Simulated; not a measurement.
**How well does each level of theory give the band gap of Ga2O3 (C2/m, No. 12)?**

Reference value: 4.85 ± 0.1 eV (measured, room temperature, no zero-point or thermal correction, ARPES, indirect, as cited; as tabulated in Mengle et al. (2016), arXiv:1902.02681).

**Question.** What do LDA, r²SCAN+rVV10, dielectric-dependent PBEsol hybrid, HSE06, PBE0 give, and how far is each from the reference?

**Answer.** 
```csv
level (code),value (eV),cell (Å³/atom),difference (eV)
LDA,2.51 (indirect),10.22,-2.34
r²SCAN+rVV10,3.06 (indirect),10.42,-1.79
dielectric-dependent PBEsol hybrid,4.64,10.56,-0.21
HSE06,4.13,10.56,-0.72
PBE0,4.84,10.56,-0.01
```

Once the reference is moved by up to 0.34 eV (a margin picked here for doubts on the reference and the settings, and for temperature and zero-point motion) and values within 0.03 eV count as equal, the nearest can be PBE0 (-0.01 eV) or dielectric-dependent PBEsol hybrid (-0.21 eV). Farthest off among them: LDA (-2.34 eV).

Semilocal Kohn–Sham gaps run low as a rule, and all computed gaps are for a static lattice, while measured ones hold electron–phonon shifts unless said otherwise. Levels without +SOC have no spin–orbit coupling; where heavier elements are present it shifts gaps, mostly down, and can invert bands.  The dielectric-dependent PBEsol hybrid took an exact-exchange fraction of 0.240 (1/ε∞ as computed). Values are at the PBEsol cell; LDA at the level's own equilibrium cell; r²SCAN+rVV10 at the level's own equilibrium cell. Cutoffs and k meshes differ between the levels. The program's density-functional and Hartree–Fock values are scalar-relativistic unless marked +SOC, with PAW data made under PBE.

Differences are worked out from the printed values.

The program is an electronic-structure code.
